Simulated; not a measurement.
According to the unnamed program at the r²SCAN level (PAW), ZnGeP2 in the chalcopyrite structure (I-42d) relaxes to a = 5.447 Å, c = 10.731 Å. Ge has 4 nearest neighbours from 2.33 Å (tetrahedral); Zn has 4 nearest neighbours from 2.36 Å (tetrahedral); P has 4 nearest neighbours from 2.33 Å (tetrahedral). Its formation energy from the elements is -28 kJ/mol of atoms, with no fitted shifts.

It is gapped at this level: 1.43 eV (indirect). The valence maximum lies at Γ and the conduction minimum on the M–S line, 36 % of the way from M (4 equivalent valleys). The screened hybrid HSE06 puts the gap at 1.89 eV. Gap from r²SCAN with spin–orbit coupling: 1.42 eV. Electrons at the band edge weigh 0.27, 0.27, 0.95 mₑ (principal values). The hole mass is 0.12, 0.34, 0.34 mₑ (principal values).

An equation-of-state fit gives a bulk modulus of 84.3 GPa. The relaxed-ion elastic constants in GPa are C11 = 136, C12 = 57.4, C13 = 59.5, C33 = 135, C44 = 71.2, C66 = 70.0. The elastic constants imply a Debye temperature near 443 K. Without the LO–TO term the highest mode at Γ lies at 394 cm⁻¹. Bader charges are Ge +0.77, Zn +0.66, P -0.71 e.

Measured, for comparison: gap (eV) 2.05 [pseudodirect; temperature not stated; sources disagree; as given in Sergey N. Rashkeev, Sukit Limpijumnong, Walter R. L. Lambrecht, Physical review. B, Condensed matter (1999), arXiv:cond-mat/9809378] against 1.43 (1.42 with spin–orbit coupling); HSE06 1.89; a (Å) 5.463 [temperature not stated; as given in Sergey N. Rashkeev, Sukit Limpijumnong, Walter R. L. Lambrecht, Physical review. B, Condensed matter (1999), arXiv:cond-mat/9809378] against 5.447; c (Å) 10.740 [temperature not stated; as given in Sergey N. Rashkeev, Sukit Limpijumnong, Walter R. L. Lambrecht, Physical review. B, Condensed matter (1999), arXiv:cond-mat/9809378] against 10.731. The calculation is for a static lattice.

The r²SCAN relaxation kept the symmetry of its start. The references are the lowest solids computed at this level, not always the standard phases. Scalar-relativistic: spin–orbit coupling is off unless named, which matters more the heavier the elements.

Potentials: the later of the program's two PAW sets.
